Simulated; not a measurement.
**BaTe, first-principles data**

BaTe:
```yaml
crystal:
  lattice:
    - [0.00000, 3.47075, 3.47075]
    - [3.47075, 0.00000, 3.47075]
    - [3.47075, 3.47075, 0.00000]
  atoms:
    - { symbol: Ba, position: [0.00000, 0.00000, 0.00000] }
    - { symbol: Te, position: [0.50000, 0.50000, 0.50000] }
```

Space group Fm-3m (No. 225), rock salt; conventional cell a = 6.9415 Å, b = 6.9415 Å, c = 6.9415 Å, α = 90.00°, β = 90.00°, γ = 90.00°.

Method: PBEsol (plane waves, PAW). Structure relaxed to zero pressure with the same functional. Other levels are named where they apply.

**Cell and energy**

* **Volume per atom**: 41.81 Å³
* **Density**: 5.26 g/cm³
* **Formation energy from the elements (no fitted shifts)**: -1.79 eV/atom

**Electronic structure**

- Band gap = 1.46 eV (indirect)
- Valence-band maximum = at Γ
- Conduction-band minimum = at X (3 equivalent valleys)
- Smallest direct gap on the standard path = 1.82 eV
- Electron effective mass = 0.26, 0.26, 1.3 mₑ (principal values)
- Electron effective mass with spin–orbit coupling = 0.26, 0.26, 1.3 mₑ (principal values)
- Hole effective mass, band 1 of 3 at the edge = 1.2 along [100], 1.2 along [110], 0.54 along [111] (mₑ)
- Hole effective mass, band 2 of 3 at the edge = 1.2 along [100], 0.42 along [110], 0.54 along [111] (mₑ)
- Hole effective mass, band 3 of 3 at the edge = 0.15 along [100], 0.20 along [110], 0.22 along [111] (mₑ)
- Hole effective mass with spin–orbit coupling, band 1 of 2 at the edge = 1.1 along [100], 0.59 along [110], 0.47 along [111] (mₑ)
- Hole effective mass with spin–orbit coupling, band 2 of 2 at the edge = 0.18 along [100], 0.22 along [110], 0.24 along [111] (mₑ)
- HSE06 gap on the PBEsol cell = 2.23 eV
- Gap with spin–orbit coupling = 1.19 eV

**Mechanics**

- Bulk modulus (Birch–Murnaghan fit): 32.1 GPa
- Pressure derivative B′: 4.4
- Elastic constants (relaxed ions, GPa): C11 = 78.3, C12 = 9.0, C44 = 11.0
- Mechanical stability: stable (all eigenvalues of C positive)
- Hill bulk and shear moduli: 32.1 and 17.8 GPa
- Young's modulus: 45.1 GPa
- Poisson's ratio: 0.27
- Debye temperature from the elastic constants: 176 K

**Dielectric response**

- Electronic dielectric constant ε∞ (DFPT): 6.25
- Born charges (a third of the trace): Ba +2.58, Te -2.58 e

**Phonons**

- Highest zone-centre frequency (without LO–TO term) = 95 cm^-1
- Zone-centre stability = no imaginary mode at Γ

Measured values beside these (the calculation is for a static lattice, so differences also hold thermal and zero-point effects unless the basis says static lattice):

| quantity | measured | PBEsol | basis and source |
|---|---|---|---|
| gap (eV) | 3.08 | 1.46 (1.19 with spin–orbit coupling); HSE06 2.23 | optical gap; below room temperature; 113 K; as given in M J Lucero, T M Henderson, G E Scuseria, Journal of Physics Condensed Matter (2012), arXiv:1111.4515 |
| a (Å) | 7.007 | 6.942 | room temperature; as given in M J Lucero, T M Henderson, G E Scuseria, Journal of Physics Condensed Matter (2012), arXiv:1111.4515 |

Symmetry was held in the PBEsol relaxation. The references are the lowest solids computed at this level, not always the standard phases. Scalar-relativistic: spin–orbit coupling is off unless named, which matters more the heavier the elements.

Potentials: the later of the program's two PAW sets.
